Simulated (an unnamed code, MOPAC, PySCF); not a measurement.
Process, species as SMILES: C=CC#N -> [CH]=C (C2H3) + N#[C] (the C-C bond breaks)

Wanted: bond dissociation energy (enthalpy at 298 K), in kcal/mol. Set-up: no spin-orbit coupling; non-relativistic; open shells spin-unrestricted; dispersion terms only where a functional's name holds one; 6-31G* and kin with 6d, 5d where marked. First-principles rows: single points at B3LYP-D3(BJ) geometries (unnamed code), with unscaled harmonic terms from B3LYP/6-31G* at its own minima. Semi-empirical rows: MOPAC heats of formation at their own minima for 298 K.

```csv
species,coefficient,"E at M06-2X/6-31G* (5d) (PySCF), Eh","E at PBE0/def2-TZVPD (unnamed code), Eh","H(298 K) - E, kcal/mol","heat of formation at PM6 (MOPAC), kcal/mol"
C=CC#N,-1,-170.75005,-170.68493,35.17,45.98
[CH]=C (C2H3),+1,-77.85177,-77.82999,25.58,56.21
[C]#N,+1,-92.67180,-92.63392,5.16,101.55
```

Measured values: G2/97 table in ASE (Curtiss et al.); they hold spin-orbit and core effects, anharmonicity.  Value to compare with, the measured value: 133.3 kcal/mol. 1 Eh = 627.5095 kcal/mol.

### Question
Compute it at each level from the table, and compare with the measured value.

### Answer

- M06-2X/6-31G* (5d): the sum of coefficient times E is 0.22648 Eh, or 142.12 kcal/mol; the thermal terms add -4.43. Result: 137.7 kcal/mol. Its error against the measured value is 4.4 kcal/mol.
- PBE0/def2-TZVPD: the sum of coefficient times E is 0.22102 Eh, or 138.69 kcal/mol; the thermal terms add -4.43. Result: 134.3 kcal/mol. Its error against the measured value is 1.0 kcal/mol.
- PM6: the sum of coefficient times heat of formation is 111.78 kcal/mol; it needs no thermal term. Its error against the measured value is -21.5 kcal/mol.
